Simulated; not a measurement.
According to PBEsol in a plane-wave PAW code, CoSi$_{2}$ in the fluorite or antifluorite type structure (Fm-3m) relaxes to a = 5.313 Å. Co has 8 nearest neighbours from 2.30 Å (cubic). Against the elements it lies at -0.58 eV/atom, with no fitted shifts.

Electronic character: metallic (no gap).

The bulk modulus is 1940 kbar. The relaxed-ion elastic constants in GPa are C11 = 262, C12 = 161, C44 = 95.3. The elastic constants imply a Debye temperature near 548 K. The highest mode at Γ lies at 343 cm⁻¹.

Measured, for comparison: a (Å) 5.365 [room temperature; as given in Ganesh Hegde, R. Chris Bowen, Applied Physics Letters (2014), arXiv:1405.1317] against 5.313; ΔH_f (eV/atom) -0.36 [room temperature; 298 K; as given in Amanda Wang, Ryan Kingsbury, Matthew McDermott et al., Scientific Reports (2021), doi:10.1038/s41598-021-94550-5] against -0.58. The calculation is for a static lattice.

The PBEsol relaxation kept the symmetry of its start; of distortions, only those at the zone centre were tested. The run is not spin-polarised. As this level gives no gap, shear constants depend on the k-mesh and smearing (Fermi–Dirac, 0.1 eV here). As this level gives no gap, phonon frequencies hold no LO–TO term and depend on the k-mesh and smearing (Fermi–Dirac, 0.1 eV here). The references are the lowest solids computed at this level, not always the standard phases.

Potentials: the earlier of the program's two PAW sets. The files were generated under PBE; for other functionals the program regenerates the frozen cores, and for LDA and PBEsol the local potential too.
